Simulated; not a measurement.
**H₃O (doublet): wave-function methods side by side at distance O1–H3 along a hydrogen transfer = 0.960 Å, 6-31G**

How much of the correlation energy of H₃O (doublet) does each wave-function method recover here?

Computed with an electronic-structure code, Gaussian basis. Level: 6-31G, core rule «outside noble gas», up to 1 orbitals frozen.

To be run: UHF; CCSD(T) on ROHF; CCSD(T) on UHF; BCCD(T) on ROHF; CISD; CCSDT(Q) on ROHF; CCSDT(Q) on UHF; CISDTQ; CCSDTQ on ROHF; CCSDTQ on UHF; CASSCF and MRCISD+Q, 3 electrons in 3 orbitals; CASSCF and NEVPT2, 3 electrons in 3 orbitals; CASSCF and MRCISD+Q, 9 electrons in 7 orbitals; CASSCF and NEVPT2, 9 electrons in 7 orbitals; Full CI.

13 further runs of the same task are left out: 1 that didn't finish, 12 set aside as unsound or not needed.

## (1) What is computed

The geometry derives from fragments relaxed apart (PBE0/def2-TZVP) and kept rigid, so it is no stationary point. A hydrogen atom is moved between rigid fragments.

4 atoms, charge 0, spin multiplicity 2.

Atoms are counted from 1 here; the program's logs count them from 0.

Bond lengths: O1–H2 0.960 Å, O1–H3 0.960 Å. Angles: H2–O1–H3 105.1°.

Geometry (Å):

```
O    -0.1530   -0.0491    0.0000
H    -0.4023    0.8775    0.0000
H     0.8065   -0.0491    0.0000
H     2.0240   -0.0491    0.0000
```

In the tables R marks a restricted open-shell determinant and U an unrestricted one; 'pair' is the active space of 3 electrons in 3 orbitals; 'valence' is the active space of 9 electrons in 7 orbitals; energies count from the table's Hartree-Fock row.

## (2) UHF

Contents of in.yaml:

```yaml
crystal:
  periodic: [false, false, false]
  atoms:
    - {symbol: O, position_ang: [-0.152979, -0.049094, 0.000000]}
    - {symbol: H, position_ang: [-0.402288, 0.877481, 0.000000]}
    - {symbol: H, position_ang: [0.806550, -0.049094, 0.000000]}
    - {symbol: H, position_ang: [2.024021, -0.049094, 0.000000]}
basis:
  gaussian: {orbitals: 6-31G}
magnetization: {spin_polarized: true, initial_magnetization: 1}
hamiltonian: {xc: hf}
output: {orbitals: {seedname: orbitals}}
```

Run with:

```bash
$ dft run in.yaml --threads 1 --pin off --events-out ev --progress --plain --max-ram 2393MiB
```

Output:

```text
Functional definition: HF
  name "HF"
  cite "Fock, Z. Phys. 61, 126 (1930) doi:10.1007/BF01340294"
  parent pbe
  exchange = exact_x
  correlation = 0
171 factors; integrals over basis functions are off by at most 4.1e-4 eV
mean field evaluation 1: about -2078.5009 eV, gradient 2.1e1 eV
mean field evaluation 2: about -2078.5025 eV, gradient 2.1e1 eV
mean field evaluation 4: about -2080.6154 eV, gradient 2.0e0 eV
mean field evaluation 8: about -2080.6685 eV, gradient 1.9e-3 eV
mean field -2080.66848113 eV, -76.4631563536 hartree, gradient 3.1e-5 eV, S^2 0.755288; 0 other end points of the search recorded, 0 dependent functions left out
reference -2080.66848113 eV, -76.4631563536 hartree; 6, 5 occupied and 9, 10 virtual orbitals, 171 factors
Total energy: -2080.66848113 eV, -76.4631563536 hartree
```

Run time: 0.6 s. Hardware: 1 thread of Arm Neoverse V1, shared host.

From the report: ⟨S²⟩ of the determinant 0.755 (pure doublet: 0.75).

## (3) CCSD(T) on ROHF

Changes to in.yaml since step 2:

```diff
@@ -9,4 +9,3 @@
   gaussian: {orbitals: 6-31G}
-magnetization: {spin_polarized: true, initial_magnetization: 1}
-hamiltonian: {xc: hf}
-output: {orbitals: {seedname: orbitals}}
+magnetization: {spin_polarized: false, initial_magnetization: 1}
+correlation: {method: ccsd_t, electrons: outside_noble_gas}
```

Launched as before.

Output, shortened:

```text
Functional definition: HF
  name "HF"
  cite "Fock, Z. Phys. 61, 126 (1930) doi:10.1007/BF01340294"
  parent pbe
[...]
171 factors; integrals over basis functions are off by at most 4.1e-4 eV
[...]
mean field -2080.62654807 eV, -76.4616153422 hartree, gradient 1.5e-6 eV, S^2 0.750000; 0 other end points of the search recorded, 0 dependent functions left out
[...]
1 core orbitals not correlated: weight in the atoms' cores, before any rotation towards them, 1.000 or more for the frozen orbitals, at most 0.000 for the correlated occupied ones
reference -2080.62654807 eV, -76.4616153422 hartree; 5, 4 occupied and 9, 10 virtual orbitals, 171 factors
second order -3.53365311 eV of doubles, -0.01973063 eV of singles
cycle   1  -3.61524220 eV  change   -6.1e-2 eV  update   4.0e-2
[...]
cycle  10  -3.75252436 eV  change   -3.7e-7 eV  update   4.9e-6
perturbative correction -0.03028758 eV, -0.0011130480 hartree
Total energy: -2084.40936001 eV, -76.6006311169 hartree
```

It took 0.27 s on 1 thread of Arm Neoverse V1, shared host.

From the report: correlation -3.7828 eV; T1 0.016; largest double amplitude 0.05.

## (4) CCSD(T) on UHF

Changes to in.yaml since step 3:

```diff
@@ -9,3 +9,3 @@
   gaussian: {orbitals: 6-31G}
-magnetization: {spin_polarized: false, initial_magnetization: 1}
+magnetization: {spin_polarized: true, initial_magnetization: 1}
 correlation: {method: ccsd_t, electrons: outside_noble_gas}
```

The command is unchanged.

Output, shortened:

```text
Functional definition: HF
  name "HF"
  cite "Fock, Z. Phys. 61, 126 (1930) doi:10.1007/BF01340294"
  parent pbe
[...]
171 factors; integrals over basis functions are off by at most 4.1e-4 eV
[...]
mean field -2080.66848113 eV, -76.4631563536 hartree, gradient 2.1e-6 eV, S^2 0.755288; 0 other end points of the search recorded, 0 dependent functions left out
1 core orbitals not correlated: weight in the atoms' cores, before any rotation towards them, 1.000 or more for the frozen orbitals, at most 0.000 for the correlated occupied ones
reference -2080.66848113 eV, -76.4631563536 hartree; 5, 4 occupied and 9, 10 virtual orbitals, 171 factors
second order -3.51434709 eV of doubles, -0.00000000 eV of singles
cycle   1  -3.57883761 eV  change   -6.4e-2 eV  update   3.8e-2
[...]
cycle  10  -3.71086707 eV  change    4.1e-7 eV  update   4.9e-6
perturbative correction -0.03039336 eV, -0.0011169355 hartree
Total energy: -2084.40974156 eV, -76.6006451387 hartree
```

Wall time 0.24 s (1 thread of Arm Neoverse V1, shared host).

From the report: ⟨S²⟩ of the determinant 0.755 (pure doublet: 0.75); correlation -3.7413 eV; T1 0.010; largest double amplitude 0.05.

## (5) BCCD(T) on ROHF

Changes to in.yaml since step 4:

```diff
@@ -9,3 +9,3 @@
   gaussian: {orbitals: 6-31G}
-magnetization: {spin_polarized: true, initial_magnetization: 1}
-correlation: {method: ccsd_t, electrons: outside_noble_gas}
+magnetization: {spin_polarized: false, initial_magnetization: 1}
+correlation: {method: bccd_t, electrons: outside_noble_gas}
```

Launched as before.

Output, shortened:

```text
Functional definition: HF
  name "HF"
  cite "Fock, Z. Phys. 61, 126 (1930) doi:10.1007/BF01340294"
  parent pbe
[...]
171 factors; integrals over basis functions are off by at most 4.1e-4 eV
[...]
mean field -2080.62654807 eV, -76.4616153422 hartree, gradient 1.5e-6 eV, S^2 0.750000; 0 other end points of the search recorded, 0 dependent functions left out
[...]
1 core orbitals not correlated: weight in the atoms' cores, before any rotation towards them, 1.000 or more for the frozen orbitals, at most 0.000 for the correlated occupied ones
reference -2080.62654807 eV, -76.4616153422 hartree; 5, 4 occupied and 9, 10 virtual orbitals, 171 factors
second order -3.53365311 eV of doubles, -0.01973063 eV of singles
cycle   1  -3.62436306 eV  change   -7.0e-2 eV  update   4.0e-2
[...]
cycle  10  -3.74792153 eV  change   -1.4e-6 eV  update   5.7e-6
perturbative correction -0.03505389 eV, -0.0012882066 hartree
Total energy: -2084.40952349 eV, -76.6006371246 hartree
```

It took 0.33 s on 1 thread of Arm Neoverse V1, shared host.

From the report: correlation -3.7830 eV; largest double amplitude 0.05.

## (6) CISD

Changes to in.yaml since step 5:

```diff
@@ -10,2 +10,2 @@
 magnetization: {spin_polarized: false, initial_magnetization: 1}
-correlation: {method: bccd_t, electrons: outside_noble_gas}
+correlation: {active_space: {ras: {orbitals: [4, 1, 9], electrons: 9, max_holes: 2, max_particles: 2}, fixed_orbitals: true}}
```

Same command.

Output:

```text
Functional definition: HF
  name "HF"
  cite "Fock, Z. Phys. 61, 126 (1930) doi:10.1007/BF01340294"
  parent pbe
  exchange = exact_x
  correlation = 0
171 factors; integrals over basis functions are off by at most 4.1e-4 eV
mean field evaluation 1: about -2078.4830 eV, gradient 2.9e1 eV
mean field evaluation 2: about -2078.4838 eV, gradient 2.9e1 eV
mean field evaluation 4: about -2080.5803 eV, gradient 2.6e0 eV
mean field evaluation 8: about -2080.6265 eV, gradient 8.9e-2 eV
mean field -2080.62654807 eV, -76.4616153422 hartree, gradient 1.5e-6 eV, S^2 0.750000; 0 other end points of the search recorded, 0 dependent functions left out
reference -2080.62654807 eV, -76.4616153422 hartree; 6, 5 occupied and 9, 10 virtual orbitals, 171 factors
state -2084.22740083 eV, -76.5939442405 hartree
Total energy: -2084.22740083 eV, -76.5939442405 hartree
```

Wall time 0.33 s (1 thread of Arm Neoverse V1, shared host).

From the report: 2,036 determinants.

## (7) CCSDT(Q) on ROHF

Changes to in.yaml since step 6:

```diff
@@ -10,2 +10,2 @@
 magnetization: {spin_polarized: false, initial_magnetization: 1}
-correlation: {active_space: {ras: {orbitals: [4, 1, 9], electrons: 9, max_holes: 2, max_particles: 2}, fixed_orbitals: true}}
+correlation: {method: ccsdt_q, electrons: outside_noble_gas}
```

Same command.

Output, shortened:

```text
Functional definition: HF
  name "HF"
  cite "Fock, Z. Phys. 61, 126 (1930) doi:10.1007/BF01340294"
  parent pbe
[...]
270 factors; integrals over basis functions are off by at most 2.2e-8 eV
[...]
mean field -2080.62657469 eV, -76.4616163207 hartree, gradient 1.5e-6 eV, S^2 0.750000; 0 other end points of the search recorded, 0 dependent functions left out
[...]
1 core orbitals not correlated: weight in the atoms' cores, before any rotation towards them, 1.000 or more for the frozen orbitals, at most 0.000 for the correlated occupied ones
reference -2080.62657469 eV, -76.4616163207 hartree; 5, 4 occupied and 9, 10 virtual orbitals, 270 factors
second order -3.53373930 eV of doubles, -0.01973045 eV of singles
cycle   1  -3.61529962 eV  change   -6.1e-2 eV  update   4.2e-2
[...]
cycle  14  -3.78632853 eV  change    9.2e-8 eV  update   8.2e-7
perturbative correction -0.01253020 eV, -0.0004604763 hartree
Total energy: -2084.42543342 eV, -76.6012218039 hartree
```

Wall time 2.1 s (1 thread of Arm Neoverse V1, shared host).

From the report: correlation -3.7989 eV; T1 0.016; largest double amplitude 0.05.

## (8) CCSDT(Q) on UHF

Changes to in.yaml since step 7:

```diff
@@ -9,3 +9,3 @@
   gaussian: {orbitals: 6-31G}
-magnetization: {spin_polarized: false, initial_magnetization: 1}
+magnetization: {spin_polarized: true, initial_magnetization: 1}
 correlation: {method: ccsdt_q, electrons: outside_noble_gas}
```

The command is unchanged.

Output, shortened:

```text
Functional definition: HF
  name "HF"
  cite "Fock, Z. Phys. 61, 126 (1930) doi:10.1007/BF01340294"
  parent pbe
[...]
270 factors; integrals over basis functions are off by at most 2.2e-8 eV
[...]
mean field -2080.66850719 eV, -76.4631573113 hartree, gradient 2.1e-6 eV, S^2 0.755288; 0 other end points of the search recorded, 0 dependent functions left out
1 core orbitals not correlated: weight in the atoms' cores, before any rotation towards them, 1.000 or more for the frozen orbitals, at most 0.000 for the correlated occupied ones
reference -2080.66850719 eV, -76.4631573113 hartree; 5, 4 occupied and 9, 10 virtual orbitals, 270 factors
second order -3.51443294 eV of doubles, -0.00000000 eV of singles
cycle   1  -3.57889546 eV  change   -6.4e-2 eV  update   4.1e-2
[...]
cycle  14  -3.74444501 eV  change   -2.0e-7 eV  update   8.2e-7
perturbative correction -0.01248720 eV, -0.0004588960 hartree
Total energy: -2084.42543939 eV, -76.6012220233 hartree
```

Wall time 1.9 s (1 thread of Arm Neoverse V1, shared host).

From the report: ⟨S²⟩ of the determinant 0.755 (pure doublet: 0.75); correlation -3.7569 eV; T1 0.010; largest double amplitude 0.05.

## (9) CISDTQ

Changes to in.yaml since step 8:

```diff
@@ -9,3 +9,3 @@
   gaussian: {orbitals: 6-31G}
-magnetization: {spin_polarized: true, initial_magnetization: 1}
-correlation: {method: ccsdt_q, electrons: outside_noble_gas}
+magnetization: {spin_polarized: false, initial_magnetization: 1}
+correlation: {active_space: {ras: {orbitals: [4, 1, 9], electrons: 9, max_holes: 4, max_particles: 4}, fixed_orbitals: true}}
```

The command is unchanged.

Output:

```text
Functional definition: HF
  name "HF"
  cite "Fock, Z. Phys. 61, 126 (1930) doi:10.1007/BF01340294"
  parent pbe
  exchange = exact_x
  correlation = 0
171 factors; integrals over basis functions are off by at most 4.1e-4 eV
mean field evaluation 1: about -2078.4830 eV, gradient 2.9e1 eV
mean field evaluation 2: about -2078.4838 eV, gradient 2.9e1 eV
mean field evaluation 4: about -2080.5803 eV, gradient 2.6e0 eV
mean field evaluation 8: about -2080.6265 eV, gradient 8.9e-2 eV
mean field -2080.62654807 eV, -76.4616153422 hartree, gradient 1.5e-6 eV, S^2 0.750000; 0 other end points of the search recorded, 0 dependent functions left out
reference -2080.62654807 eV, -76.4616153422 hartree; 6, 5 occupied and 9, 10 virtual orbitals, 171 factors
state -2084.41990103 eV, -76.6010184923 hartree
Total energy: -2084.41990103 eV, -76.6010184923 hartree
```

It took 1.4 s on 1 thread of Arm Neoverse V1, shared host.

From the report: 115,202 determinants.

## (10) CCSDTQ on ROHF

Changes to in.yaml since step 9:

```diff
@@ -10,2 +10,2 @@
 magnetization: {spin_polarized: false, initial_magnetization: 1}
-correlation: {active_space: {ras: {orbitals: [4, 1, 9], electrons: 9, max_holes: 4, max_particles: 4}, fixed_orbitals: true}}
+correlation: {method: ccsdtq, electrons: outside_noble_gas}
```

The command is unchanged.

Output, shortened:

```text
Functional definition: HF
  name "HF"
  cite "Fock, Z. Phys. 61, 126 (1930) doi:10.1007/BF01340294"
  parent pbe
[...]
270 factors; integrals over basis functions are off by at most 2.2e-8 eV
[...]
mean field -2080.62657469 eV, -76.4616163207 hartree, gradient 1.5e-6 eV, S^2 0.750000; 0 other end points of the search recorded, 0 dependent functions left out
[...]
1 core orbitals not correlated: weight in the atoms' cores, before any rotation towards them, 1.000 or more for the frozen orbitals, at most 0.000 for the correlated occupied ones
reference -2080.62657469 eV, -76.4616163207 hartree; 5, 4 occupied and 9, 10 virtual orbitals, 270 factors
second order -3.53373930 eV of doubles, -0.01973045 eV of singles
cycle   1  -3.61529962 eV  change   -6.1e-2 eV  update   4.3e-2
[...]
cycle  15  -3.79809255 eV  change   -2.7e-7 eV  update   5.7e-7
Total energy: -2084.42466725 eV, -76.6011936475 hartree
```

Run time: 17 s. Hardware: 1 thread of Arm Neoverse V1, shared host.

From the report: correlation -3.7981 eV; T1 0.016; largest double amplitude 0.05.

(Continued in part 2 of 2.)
